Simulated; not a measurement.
Property card for Sr

Sr:
```
Sr
1.0
    0.00000     2.95974     2.95974
    2.95974     0.00000     2.95974
    2.95974     2.95974     0.00000
Sr
1
Direct
  0.00000   0.00000   0.00000
```

Space group Fm-3m (No. 225), fcc (Cu type); conventional cell a = b = c = 5.9195 Å, α = β = γ = 90.00°.

Method: PBEsol in a plane-wave PAW code. Structure relaxed to zero pressure with the same functional. Other levels are named where they apply.

Cell and energy:

* **Volume per atom**: 51.85 Å³
* **Density**: 2.81 g/cm³

Electronic structure:

* **Electronic character**: metallic (no gap)
* **Density of states at the Fermi level**: 0.62 states/eV per atom (mean over ±0.08 eV)

Mechanics:

- Bulk modulus (Birch–Murnaghan fit) = 12.5 GPa
- Pressure derivative B′ = 3.7
- Elastic constants (relaxed ions, GPa) = C11 = 15.8, C12 = 11.0, C44 = 12.4
- Mechanical stability = stable (all eigenvalues of C positive)
- Hill bulk and shear moduli = 12.6 and 6.5 GPa
- Young's modulus = 16.7 GPa
- Poisson's ratio = 0.28
- Debye temperature from the elastic constants = 136 K

Measured values beside these (the calculation is for a static lattice, so differences also hold thermal and zero-point effects unless the basis says static lattice):

```tsv
quantity	measured	PBEsol	basis and source
a (Å)	6.045	5.919	static lattice; 0 K; as given in Gábor I. Csonka, John P. Perdew, Adrienn Ruzsinszky et al., Physical Review B (2009), arXiv:0903.4037
B₀ (GPa)	12.5	12.5	static lattice; 0 K; corrected for temperature and zero-point phonon effects; as given in H. Levämäki, M. P. J. Punkkinen, K. Kokko et al., Physical Review B (2014), arXiv:1402.3671
C11 (GPa)	15.0	15.8	temperature not stated; as given in Michael J. Mehl, Dimitrios A. Papaconstantopoulos, Physical review. B, Condensed matter (1996), arXiv:mtrl-th/9602003
```

The cell was relaxed with PBEsol under the symmetry of its start. As this level gives no gap, shear constants depend on the k-mesh and smearing (Fermi–Dirac, 0.1 eV here). Scalar-relativistic: spin–orbit coupling is off unless named, which matters more the heavier the elements.

Potentials: the later of the program's two PAW sets.
